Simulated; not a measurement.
# MgSiH₂ (singlet): one geometry, many settings at distance Si1–H3 = 2.149 Å

Aim: run MgSiH₂ (singlet) at one geometry under a spread of methods and options, and see what each costs and gives.

The runs use an electronic-structure code, Gaussian basis; the settings change from run to run.

38 further runs of the same task are left out: 16 for a known fault of the program, 18 that didn't finish, 4 set aside as unsound or not needed. Runs told in other sessions of the task aren't counted.

### 1 What is computed

The geometry derives from a PBE0/def2-TZVP stationary point (not a proven minimum). One bond is set to the value named and the two fragments are kept rigid.

4 atoms, charge 0, spin multiplicity 1.

Atoms are counted from 1 here; the program's logs count them from 0.

Bond lengths: Si1–Mg2 2.671 Å, Mg2–H4 1.719 Å. Angles: Si1–Mg2–H4 177.9°.

### 2 NEVPT4(SD)(16,8)/6-31G

File in.yaml:

```yaml
crystal:
  periodic: [false, false, false]
  atoms:
    - {symbol: Si, position_ang: [0.000000, -0.087185, 1.273715]}
    - {symbol: Mg, position_ang: [0.000000, 0.014592, -1.395237]}
    - {symbol: H, position_ang: [0.000000, 2.061804, 1.266852]}
    - {symbol: H, position_ang: [0.000000, 0.015674, -3.113852]}
basis:
  gaussian: {orbitals: 6-31G}
correlation: {method: fic_nevpt4_sd, electrons: valence, active_space: {window: {electrons: 16, orbitals: 8}}}
```

Command:

```
$ dft run in.yaml --threads 1 --pin off --events-out ev --progress --plain --max-ram 2393MiB
```

The program printed:

```text
Functional definition: HF
  name "HF"
  cite "Fock, Z. Phys. 61, 126 (1930) doi:10.1007/BF01340294"
  parent pbe
  exchange = exact_x
  correlation = 0
336 factors; integrals over basis functions are off by at most 2.0e-4 eV
mean field evaluation 1: about -13319.4438 eV, gradient 9.5e0 eV
mean field evaluation 2: about -13319.4760 eV, gradient 9.5e0 eV
mean field evaluation 4: about -13320.3362 eV, gradient 1.0e0 eV
mean field evaluation 8: about -13320.3530 eV, gradient 2.1e-3 eV
mean field -13320.35301396 eV, -489.5139444033 hartree, gradient 5.1e-6 eV, S^2 0.000000; 0 other end points of the search recorded, 0 dependent functions left out; unrestricted orbitals would lower it
reference -13320.35301396 eV, -489.5139444033 hartree; 14, 14 occupied and 16, 16 virtual orbitals, 336 factors
state -13320.35301396 eV, -489.5139444033 hartree
state -13320.35301396 eV, -489.5139444033 hartree; corrected -13322.69413756 eV, -489.5999791090 hartree
Total energy: -13322.69413756 eV, -489.5999791090 hartree
```

It took 0.81 s on 1 thread of Arm Neoverse V1, shared host.

From the report: 1 determinant; active occupations 2.00, 2.00, 2.00, 2.00, 2.00, 2.00, 2.00, 2.00.

### 3 BCCD on RHF/6-31G

in.yaml, as its differences from that of step 2:

```diff
@@ -9,2 +9,4 @@
   gaussian: {orbitals: 6-31G}
-correlation: {method: fic_nevpt4_sd, electrons: valence, active_space: {window: {electrons: 16, orbitals: 8}}}
+magnetization: {spin_polarized: false}
+correlation: {method: bccd, electrons: outside_noble_gas}
+output: {forces: true}
```

The command is unchanged.

The program printed, cut to the lines that bear on the results:

```text
Functional definition: HF
  name "HF"
  cite "Fock, Z. Phys. 61, 126 (1930) doi:10.1007/BF01340294"
  parent pbe
[...]
336 factors; integrals over basis functions are off by at most 2.0e-4 eV
[...]
mean field -13320.35301396 eV, -489.5139444033 hartree, gradient 5.1e-6 eV, S^2 0.000000; 1 other end points of the search recorded, 0 dependent functions left out; unrestricted orbitals would lower it
determinant -13320.35301396 eV, -489.5139444033 hartree, with singles and doubles -13322.97799227 eV, -489.6104105772 hartree
determinant -13317.65259768 eV, -489.4147059356 hartree, with singles and doubles -13320.35197521 eV, -489.5139062303 hartree
10 core orbitals not correlated: weight in the atoms' cores, before any rotation towards them, 1.000 or more for the frozen orbitals, at most 0.000 for the correlated occupied ones
reference -13320.35301396 eV, -489.5139444033 hartree; 4, 4 occupied and 16, 16 virtual orbitals, 336 factors
second order -1.75986800 eV of doubles, -0.00000000 eV of singles
cycle   1  -2.62540060 eV  change   -4.2e-4 eV  update   8.1e-3
[...]
cycle  11  -2.62431172 eV  change    1.0e-6 eV  update   1.1e-6
[...]
Total energy: -13322.97732568 eV, -489.6103860803 hartree
Atom 0 at     0.000000    -0.087185     1.273715 Å, force    -0.000000     1.935813     0.537342 eV/Å
Atom 1 at     0.000000     0.014592    -1.395237 Å, force     0.000000     0.093481    -0.078285 eV/Å
Atom 2 at     0.000000     2.061804     1.266852 Å, force    -0.000000    -2.027705    -0.084757 eV/Å
Atom 3 at     0.000000     0.015674    -3.113852 Å, force     0.000000    -0.001589    -0.374300 eV/Å
Dipole moment:    -0.000000    -0.227641    -0.031789 e Å
```

Run time: 0.66 s. Hardware: 1 thread of Arm Neoverse V1, shared host.

From the report: correlation -2.6243 eV; largest double amplitude 0.14.

### 4 NEVPT2(2,2)/6-31G

in.yaml, as its differences from that of step 3:

```diff
@@ -9,4 +9,4 @@
   gaussian: {orbitals: 6-31G}
-magnetization: {spin_polarized: false}
-correlation: {method: bccd, electrons: outside_noble_gas}
+correlation: {method: sc_nevpt2, electrons: all, active_space: {window: {electrons: 2, orbitals: 2}}}
+scf: {lower_state_search: light}
 output: {forces: true}
```

The command is unchanged.

The program printed, cut to the lines that bear on the results:

```text
Functional definition: HF
  name "HF"
  cite "Fock, Z. Phys. 61, 126 (1930) doi:10.1007/BF01340294"
  parent pbe
[...]
336 factors; integrals over basis functions are off by at most 2.0e-4 eV
[...]
mean field -13320.35301396 eV, -489.5139444033 hartree, gradient 5.1e-6 eV, S^2 0.000000; 0 other end points of the search recorded, 0 dependent functions left out; unrestricted orbitals would lower it
reference -13320.35301396 eV, -489.5139444033 hartree; 14, 14 occupied and 16, 16 virtual orbitals, 336 factors
state -13321.17862015 eV, -489.5442848714 hartree
state -13321.17862015 eV, -489.5442848714 hartree; corrected -13322.61256333 eV, -489.5969813111 hartree
state -13320.69770699 eV, -489.5266116388 hartree
state -13320.69770699 eV, -489.5266116388 hartree; corrected -13322.37250051 eV, -489.5881591653 hartree
state -13321.17862015 eV, -489.5442848714 hartree; corrected -13322.61256333 eV, -489.5969813111 hartree
[...]
Total energy: -13322.61256333 eV, -489.5969813111 hartree
Atom 0 at     0.000000    -0.087185     1.273715 Å, force     0.000000     1.869589     0.456765 eV/Å
Atom 1 at     0.000000     0.014592    -1.395237 Å, force    -0.000000     0.087212    -0.121971 eV/Å
Atom 2 at     0.000000     2.061804     1.266852 Å, force     0.000000    -1.955923    -0.082419 eV/Å
Atom 3 at     0.000000     0.015674    -3.113852 Å, force     0.000000    -0.000878    -0.252375 eV/Å
Dipole moment:     0.000000    -0.201917    -0.053735 e Å
```

Run time: 0.69 s. Hardware: 1 thread of Arm Neoverse V1, shared host.

From the report: 4 determinants; active occupations 1.89, 0.11.

### 5 CCSD(T)/def2-SVPD

File in.yaml:

```yaml
crystal:
  periodic: [false, false, false]
  atoms:
    - {symbol: Si, position_ang: [0.000000, -0.087185, 1.273715]}
    - {symbol: Mg, position_ang: [0.000000, 0.014592, -1.395237]}
    - {symbol: H, position_ang: [0.000000, 2.061804, 1.266852]}
    - {symbol: H, position_ang: [0.000000, 0.015674, -3.113852]}
basis:
  gaussian: {orbitals: def2-SVPD}
magnetization: {spin_polarized: false}
hamiltonian: {xc: {name: PBE}}
correlation: {method: ccsd_t, electrons: all}
scf: {lower_state_search: full}
```

The command is unchanged.

The program printed, cut to the lines that bear on the results:

```text
Functional definition: PBE
  name "PBE"
  cite "Perdew, Burke & Ernzerhof, Phys. Rev. Lett. 77, 3865 (1996) doi:10.1103/PhysRevLett.77.3865"
  parent pbe
[...]
543 factors; integrals over basis functions are off by at most 9.9e-4 eV
[...]
mean field -13338.81410979 eV, -490.1923771620 hartree, gradient 1.4e-6 eV, S^2 0.000000; 5 other end points of the search recorded, 0 dependent functions left out; unrestricted orbitals would lower it
reference -13316.73264148 eV, -489.3808981687 hartree; 14, 14 occupied and 47, 47 virtual orbitals, 543 factors
second order -4.14438541 eV of doubles, -0.39671326 eV of singles
cycle   1  -5.03399111 eV  change   -5.0e-1 eV  update   8.1e-2
[...]
cycle  11  -5.36166224 eV  change   -1.1e-5 eV  update   1.5e-5
perturbative correction -0.18950456 eV, -0.0069641641 hartree
Total energy: -13322.28380828 eV, -489.5848997859 hartree
```

It took 6 s on 1 thread of Arm Neoverse V1, shared host.

From the report: correlation -5.5512 eV; T1 0.015; largest double amplitude 0.09. The orbitals are Kohn-Sham ones, so correlation energy and T1 don't compare with those on Hartree-Fock orbitals.

### 6 All runs side by side

Where basis and cores are those of an earlier FCI/6-31G run (-13323.0581 eV), and the records show the same count of frozen orbitals and kind of state, the miss against it is given; a blank cell means that this couldn't be shown.

| level | correlated | functions | energy (eV) | from FCI (meV) | time |
| --- | --- | --- | --- | --- | --- |
| NEVPT4(SD)(16,8)/6-31G | valence | 30 | -13322.6941 |  | 0.81 s |
| BCCD on RHF/6-31G | outside noble gas | 30 | -13322.9773 | 80.8 | 0.66 s |
| NEVPT2(2,2)/6-31G | all | 30 | -13322.6126 |  | 0.69 s |
| CCSD(T)/def2-SVPD (on PBE orbitals) | all | 61 | -13322.2838 |  | 6 s |

### 7 Outcome

| quantity | value |
| --- | --- |
| runs | 4 |
| quickest | BCCD on RHF/6-31G, 0.66 s |
| slowest | CCSD(T)/def2-SVPD (on PBE orbitals), 6 s |

**Reading.** Total energies in different bases, with other cores or another treatment of relativity can't be set against each other. CCSD(T)/def2-SVPD (on PBE orbitals) took 9 times as long as BCCD on RHF/6-31G; the jobs differ in more than the method.
